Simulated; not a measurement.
# CH2Li (doublet): correlated methods under varied settings at distance C1–H3 = 2.063 Å

What do other methods and options give for CH2Li (doublet) at this geometry, and how long do they take?

Computed with an electronic-structure code, Gaussian basis. Level: the settings change from run to run.

40 further runs of the same task are left out: 22 for a known fault of the program, 17 that didn't finish, 1 set aside as unsound or not needed.

### 1 The system

The geometry derives from a PBE0/def2-TZVP stationary point (not a proven minimum). One bond is set to the value named and the two fragments are kept rigid.

4 atoms, charge 0, spin multiplicity 2.

Atoms are counted from 1 here; the program's logs count them from 0.

Bond lengths: C1–Li2 1.909 Å, C1–H4 1.100 Å. Angles: Li2–C1–H4 127.2°.

### 2 NEVPT2(5,6)/def2-SVP

in.yaml reads:

```yaml
crystal:
  periodic: [false, false, false]
  atoms:
    - {symbol: C, position_ang: [0.000000, -0.036874, 0.540021]}
    - {symbol: Li, position_ang: [0.000000, -0.036874, -1.368994]}
    - {symbol: H, position_ang: [0.000000, 1.606355, 1.787325]}
    - {symbol: H, position_ang: [0.000000, -0.913034, 1.205076]}
basis:
  gaussian: {orbitals: def2-SVP}
magnetization: {spin_polarized: false, initial_magnetization: 1}
correlation: {method: sc_nevpt2, electrons: outside_noble_gas, active_space: {window: {electrons: 5, orbitals: 6}, states: [{multiplicity: 2, weights: [1, 1, 0.5, 1]}], root: 0}}
```

The run is started by

```
dft run in.yaml --threads 1 --pin off --events-out ev --progress --plain --max-ram 2393MiB
```

Log:

```text
Functional definition: HF
  name "HF"
  cite "Fock, Z. Phys. 61, 126 (1930) doi:10.1007/BF01340294"
  parent pbe
  exchange = exact_x
  correlation = 0
657 factors; integrals over basis functions are off by at most 2.2e-7 eV
mean field evaluation 1: about -1256.3991 eV, gradient 1.8e1 eV
mean field evaluation 2: about -1256.3990 eV, gradient 1.8e1 eV
mean field evaluation 4: about -1257.4546 eV, gradient 7.7e0 eV
mean field evaluation 8: about -1257.7559 eV, gradient 8.4e-2 eV
mean field evaluation 16: about -1255.4802 eV, gradient 1.4e1 eV
mean field evaluation 32: about -1256.0468 eV, gradient 2.3e-6 eV
mean field evaluation 64: about -1255.8641 eV, gradient 3.1e0 eV
mean field -1257.75566970 eV, -46.2216683241 hartree, gradient 2.9e-6 eV, S^2 0.750000; 8 other end points of the search recorded, 0 dependent functions left out
reference -1257.75566970 eV, -46.2216683241 hartree; 6, 5 occupied and 27, 28 virtual orbitals, 657 factors
state -1259.69786981 eV, -46.2930428618 hartree
state -1257.61356985 eV, -46.2164462511 hartree
state -1256.95333321 eV, -46.1921830020 hartree
state -1256.57052348 eV, -46.1781150037 hartree
state -1259.69786981 eV, -46.2930428618 hartree; corrected -1262.07954819 eV, -46.3805679279 hartree
state -1257.61356985 eV, -46.2164462511 hartree; corrected -1259.86392086 eV, -46.2991451252 hartree
state -1256.95333321 eV, -46.1921830020 hartree; corrected -1259.35877330 eV, -46.2805812948 hartree
state -1256.57052348 eV, -46.1781150037 hartree; corrected -1259.18467117 eV, -46.2741831595 hartree
Total energy: -1262.07954819 eV, -46.3805679279 hartree
```

It took 2 s on 1 thread of Arm Neoverse V1, shared host.

From the report: 150 determinants; active occupations (of the averaged states) 1.95, 1.39, 1.01, 0.62, 0.02, 0.01.

### 3 MRCISD+Q(relaxed)(1,2)/6-31G

in.yaml reads:

```yaml
crystal:
  periodic: [false, false, false]
  atoms:
    - {symbol: C, position_ang: [0.000000, -0.036874, 0.540021]}
    - {symbol: Li, position_ang: [0.000000, -0.036874, -1.368994]}
    - {symbol: H, position_ang: [0.000000, 1.606355, 1.787325]}
    - {symbol: H, position_ang: [0.000000, -0.913034, 1.205076]}
basis:
  gaussian: {orbitals: 6-31G}
magnetization: {spin_polarized: false, initial_magnetization: 1}
correlation: {method: fic_mrcisd_q_relaxed, electrons: outside_noble_gas, active_space: {window: {electrons: 1, orbitals: 2}}}
```

Same command.

Log:

```text
Functional definition: HF
  name "HF"
  cite "Fock, Z. Phys. 61, 126 (1930) doi:10.1007/BF01340294"
  parent pbe
  exchange = exact_x
  correlation = 0
317 factors; integrals over basis functions are off by at most 2.8e-4 eV
mean field evaluation 1: about -1257.3900 eV, gradient 1.4e1 eV
mean field evaluation 2: about -1257.4052 eV, gradient 1.5e1 eV
mean field evaluation 4: about -1258.0488 eV, gradient 7.2e0 eV
mean field evaluation 8: about -1258.3138 eV, gradient 2.9e-1 eV
mean field evaluation 16: about -1254.2109 eV, gradient 1.6e1 eV
mean field evaluation 32: about -1256.4966 eV, gradient 3.7e0 eV
mean field -1258.31389204 eV, -46.2421826166 hartree, gradient 8.6e-7 eV, S^2 0.750000; 4 other end points of the search recorded, 0 dependent functions left out
reference -1258.31389204 eV, -46.2421826166 hartree; 6, 5 occupied and 16, 17 virtual orbitals, 317 factors
state -1258.31389204 eV, -46.2421826166 hartree
contracted CI cycle   1: correlation 0.00000000 eV, 0.0000000000 hartree, residual 1.16e1 eV
contracted CI cycle   2: correlation -2.86664623 eV, -0.1053473059 hartree, residual 2.86e0 eV
contracted CI cycle   3: correlation -3.16970227 eV, -0.1164844099 hartree, residual 1.33e0 eV
contracted CI cycle   4: correlation -3.22280117 eV, -0.1184357583 hartree, residual 4.12e-1 eV
contracted CI cycle   5: correlation -3.22895427 eV, -0.1186618807 hartree, residual 1.36e-1 eV
contracted CI cycle   6: correlation -3.22961551 eV, -0.1186861808 hartree, residual 4.67e-2 eV
contracted CI cycle   7: correlation -3.22970548 eV, -0.1186894872 hartree, residual 2.04e-2 eV
contracted CI cycle   8: correlation -3.22972061 eV, -0.1186900433 hartree, residual 8.17e-3 eV
contracted CI cycle   9: correlation -3.22972286 eV, -0.1186901261 hartree, residual 3.03e-3 eV
contracted CI cycle  10: correlation -3.22972321 eV, -0.1186901387 hartree, residual 1.16e-3 eV
contracted CI cycle  11: correlation -3.22972325 eV, -0.1186901403 hartree, residual 4.13e-4 eV
state -1258.31389204 eV, -46.2421826166 hartree; corrected -1262.04865234 eV, -46.3794325263 hartree
WARN: 1 active orbitals are nearly empty or full. The corrections depend on them more than the energy does, and are more stable in an active space without them
Total energy: -1262.04865234 eV, -46.3794325263 hartree
```

Run time: 0.42 s. Hardware: 1 thread of Arm Neoverse V1, shared host.

From the report: 1 determinant; active occupations 1.00, 0.00. The report marks this result as in doubt.

### 4 BCCD on UHF/def2-SVPD

in.yaml reads:

```yaml
crystal:
  periodic: [false, false, false]
  atoms:
    - {symbol: C, position_ang: [0.000000, -0.036874, 0.540021]}
    - {symbol: Li, position_ang: [0.000000, -0.036874, -1.368994]}
    - {symbol: H, position_ang: [0.000000, 1.606355, 1.787325]}
    - {symbol: H, position_ang: [0.000000, -0.913034, 1.205076]}
basis:
  gaussian: {orbitals: def2-SVPD, fitting: {mean_field: def2-universal-jkfit}}
magnetization: {spin_polarized: true, initial_magnetization: 1}
correlation: {method: bccd, electrons: all}
```

The command is unchanged.

Log:

```text
Functional definition: HF
  name "HF"
  cite "Fock, Z. Phys. 61, 126 (1930) doi:10.1007/BF01340294"
  parent pbe
  exchange = exact_x
  correlation = 0
162 factors; integrals over basis functions are off by at most 5.5e-1 eV
mean field evaluation 1: about -1256.5004 eV, gradient 1.4e1 eV
mean field evaluation 2: about -1257.5616 eV, gradient 7.5e0 eV
mean field evaluation 4: about -1258.0271 eV, gradient 1.1e0 eV
mean field evaluation 8: about -1257.9462 eV, gradient 1.2e-1 eV
mean field evaluation 16: about -1258.8496 eV, gradient 5.5e-1 eV
mean field evaluation 32: about -1257.9470 eV, gradient 1.7e-3 eV
mean field evaluation 64: about -1258.3493 eV, gradient 4.7e-1 eV
mean field evaluation 96: about -1256.1550 eV, gradient 4.0e-4 eV
mean field evaluation 128: about -1255.8147 eV, gradient 1.9e0 eV
mean field evaluation 160: about -1255.0379 eV, gradient 1.3e0 eV
mean field evaluation 192: about -1256.3794 eV, gradient 1.7e-1 eV
mean field evaluation 224: about -1254.7748 eV, gradient 2.3e0 eV
mean field evaluation 256: about -1256.1441 eV, gradient 2.4e0 eV
mean field evaluation 288: about -1253.1657 eV, gradient 1.3e-2 eV
mean field evaluation 320: about -1253.8167 eV, gradient 4.3e0 eV
mean field evaluation 352: about -1253.4107 eV, gradient 3.7e0 eV
mean field evaluation 384: about -1252.7792 eV, gradient 4.2e0 eV
mean field evaluation 416: about -1257.7616 eV, gradient 3.6e0 eV
mean field -1258.86034257 eV, -46.2622643031 hartree, gradient 2.1e-6 eV, S^2 1.487336; 14 other end points of the search recorded, 0 dependent functions left out
determinant -1258.86034257 eV, -46.2622643031 hartree, with singles and doubles -1262.91581945 eV, -46.4113003296 hartree
determinant -1258.35108979 eV, -46.2435496086 hartree, with singles and doubles -1262.81467372 eV, -46.4075832928 hartree
determinant -1257.18546158 eV, -46.2007135623 hartree, with singles and doubles -1260.97918005 eV, -46.3401301444 hartree
determinant -1256.58570186 eV, -46.1786727989 hartree, with singles and doubles -1260.93542062 eV, -46.3385220152 hartree
determinant -1256.38390901 eV, -46.1712570486 hartree, with singles and doubles -1260.62706055 eV, -46.3271899914 hartree
determinant -1256.15495704 eV, -46.1628432188 hartree, with singles and doubles -1259.98659289 eV, -46.3036532392 hartree
determinant -1255.81382131 eV, -46.1503067119 hartree, with singles and doubles -1259.10339896 eV, -46.2711964608 hartree
determinant -1255.77868724 eV, -46.1490155587 hartree, with singles and doubles -1259.21419522 eV, -46.2752681485 hartree
determinant -1255.45641428 eV, -46.1371722460 hartree, with singles and doubles -1259.61928109 eV, -46.2901547795 hartree
determinant -1258.86034257 eV, -46.2622643031 hartree, with singles and doubles -1262.98933067 eV, -46.4140018171 hartree
determinant -1258.35108979 eV, -46.2435496086 hartree, with singles and doubles -1262.90102854 eV, -46.4107567738 hartree
reference -1258.86034257 eV, -46.2622643031 hartree; 6, 5 occupied and 42, 43 virtual orbitals, 162 factors
second order -3.21168500 eV of doubles, -0.00000000 eV of singles
cycle   1  -4.21858452 eV  change   -9.0e-2 eV  update   5.7e-2
cycle   2  -4.17716627 eV  change    4.1e-2 eV  update   2.5e-2
cycle   3  -4.13036612 eV  change    4.7e-2 eV  update   1.6e-2
cycle   4  -4.11800023 eV  change    1.2e-2 eV  update   8.9e-3
cycle   5  -4.11709979 eV  change    9.0e-4 eV  update   5.9e-3
cycle   6  -4.12182259 eV  change   -4.7e-3 eV  update   3.9e-3
cycle   7  -4.12571492 eV  change   -3.9e-3 eV  update   2.7e-3
cycle   8  -4.12646496 eV  change   -7.5e-4 eV  update   1.7e-3
cycle   9  -4.12624535 eV  change    2.2e-4 eV  update   9.1e-4
cycle  10  -4.12688776 eV  change   -6.4e-4 eV  update   5.1e-4
cycle  11  -4.12726160 eV  change   -3.7e-4 eV  update   3.5e-4
cycle  12  -4.12735467 eV  change   -9.3e-5 eV  update   2.4e-4
cycle  13  -4.12729204 eV  change    6.3e-5 eV  update   1.4e-4
cycle  14  -4.12739891 eV  change   -1.1e-4 eV  update   6.8e-5
cycle  15  -4.12752107 eV  change   -1.2e-4 eV  update   3.3e-5
cycle  16  -4.12753887 eV  change   -1.8e-5 eV  update   1.5e-5
cycle  17  -4.12754536 eV  change   -6.5e-6 eV  update   9.2e-6
cycle  18  -4.12754263 eV  change    2.7e-6 eV  update   5.8e-6
cycle  19  -4.12754430 eV  change   -1.7e-6 eV  update   2.8e-6
Total energy: -1262.98788686 eV, -46.4139487583 hartree
```

It took 4.4 s on 1 thread of Arm Neoverse V1, shared host.

From the report: ⟨S²⟩ of the determinant 1.487 (pure doublet: 0.75); correlation -4.1275 eV; largest double amplitude 0.14. The determinant is far from a pure spin state, so its energy mixes those of several spin states (harmless only where they are near-degenerate, as at dissociation).

### 5 CCSDT/6-31G

in.yaml reads:

```yaml
crystal:
  periodic: [false, false, false]
  atoms:
    - {symbol: C, position_ang: [0.000000, -0.036874, 0.540021]}
    - {symbol: Li, position_ang: [0.000000, -0.036874, -1.368994]}
    - {symbol: H, position_ang: [0.000000, 1.606355, 1.787325]}
    - {symbol: H, position_ang: [0.000000, -0.913034, 1.205076]}
basis:
  gaussian: {orbitals: 6-31G}
magnetization: {spin_polarized: false, initial_magnetization: 1}
hamiltonian: {xc: {name: PBE}}
correlation: {method: ccsdt, electrons: valence, diis_vectors: 12}
scf: {omitted_lower_state_checks: [cluster_reference]}
output: {forces: true}
```

Same command.

Log:

```text
Functional definition: PBE
  name "PBE"
  cite "Perdew, Burke & Ernzerhof, Phys. Rev. Lett. 77, 3865 (1996) doi:10.1103/PhysRevLett.77.3865"
  parent pbe
  parameter kappa = 0.804
  parameter beta = 0.06672455060314922
  exchange = pbe_x(kappa = kappa, mu = beta*pi^2/3)
  correlation = pbe_c(beta = beta)
these checks for a lower state are left out or cut short: cluster_reference
501 factors; integrals over basis functions are off by at most 1.6e-7 eV
mean field evaluation 1: about -1257.9253 eV, gradient 4.7e1 eV
mean field evaluation 2: about -1257.9202 eV, gradient 4.7e1 eV
mean field evaluation 4: about -1259.1705 eV, gradient 4.0e1 eV
mean field evaluation 8: about -1265.7819 eV, gradient 1.9e-1 eV
mean field evaluation 16: about -1265.7807 eV, gradient 2.0e-5 eV
mean field evaluation 32: about -1263.9797 eV, gradient 1.9e0 eV
mean field evaluation 64: about -1242.4559 eV, gradient 1.5e1 eV
mean field -1265.78066879 eV, -46.5165816009 hartree, gradient 1.8e-6 eV, S^2 0.750000; 5 other end points of the search recorded, 0 dependent functions left out
1 core orbitals not correlated: weight in the atoms' cores, before any rotation towards them, 1.000 or more for the frozen orbitals, at most 0.000 for the correlated occupied ones
reference -1257.95559288 eV, -46.2290153655 hartree; 5, 4 occupied and 16, 17 virtual orbitals, 501 factors
second order -2.89258566 eV of doubles, -0.26786071 eV of singles
cycle   1  -3.35881247 eV  change   -2.1e-1 eV  update   1.0e-1
cycle   2  -3.69030946 eV  change   -3.3e-1 eV  update   5.8e-2
cycle   3  -3.96155931 eV  change   -2.7e-1 eV  update   3.8e-2
cycle   4  -3.95590002 eV  change    5.7e-3 eV  update   1.8e-2
cycle   5  -3.96486053 eV  change   -9.0e-3 eV  update   1.3e-2
cycle   6  -3.98783794 eV  change   -2.3e-2 eV  update   7.7e-3
cycle   7  -3.99121909 eV  change   -3.4e-3 eV  update   5.2e-3
cycle   8  -3.99067494 eV  change    5.4e-4 eV  update   3.5e-3
cycle   9  -3.99456652 eV  change   -3.9e-3 eV  update   2.8e-3
cycle  10  -3.99844815 eV  change   -3.9e-3 eV  update   2.1e-3
cycle  11  -3.99740019 eV  change    1.0e-3 eV  update   1.3e-3
cycle  12  -3.99828599 eV  change   -8.9e-4 eV  update   8.2e-4
cycle  13  -3.99956923 eV  change   -1.3e-3 eV  update   4.0e-4
cycle  14  -3.99916172 eV  change    4.1e-4 eV  update   2.0e-4
cycle  15  -3.99920574 eV  change   -4.4e-5 eV  update   1.1e-4
cycle  16  -3.99925018 eV  change   -4.4e-5 eV  update   5.9e-5
cycle  17  -3.99926205 eV  change   -1.2e-5 eV  update   3.2e-5
cycle  18  -3.99930159 eV  change   -4.0e-5 eV  update   1.7e-5
cycle  19  -3.99929434 eV  change    7.2e-6 eV  update   1.1e-5
cycle  20  -3.99928142 eV  change    1.3e-5 eV  update   5.8e-6
cycle  21  -3.99928482 eV  change   -3.4e-6 eV  update   3.2e-6
cycle  22  -3.99928584 eV  change   -1.0e-6 eV  update   1.8e-6
cycle  23  -3.99928531 eV  change    5.4e-7 eV  update   1.0e-6
cycle  24  -3.99928507 eV  change    2.4e-7 eV  update   6.7e-7
cycle  25  -3.99928416 eV  change    9.1e-7 eV  update   3.8e-7
the calculation of the forces begins
Total energy: -1261.95487704 eV, -46.3759863475 hartree
Atom 0 at     0.000000    -0.036874     0.540021 Å, force    -0.000000     1.500350     0.702190 eV/Å
Atom 1 at     0.000000    -0.036874    -1.368994 Å, force    -0.000000     0.318959    -0.370966 eV/Å
Atom 2 at     0.000000     1.606355     1.787325 Å, force     0.000000    -1.807726    -1.254903 eV/Å
Atom 3 at     0.000000    -0.913034     1.205076 Å, force     0.000000    -0.011583     0.923679 eV/Å
Dipole moment:    -0.000000    -0.296405    -1.210967 e Å
Checks for a lower state left out: cluster_reference
```

Run time: 12 s. Hardware: 1 thread of Arm Neoverse V1, shared host.

From the report: correlation -3.9993 eV; T1 0.034; largest double amplitude 0.15. The orbitals are Kohn-Sham ones, so correlation energy and T1 don't compare with those on Hartree-Fock orbitals.

[end of part 1 of 2]
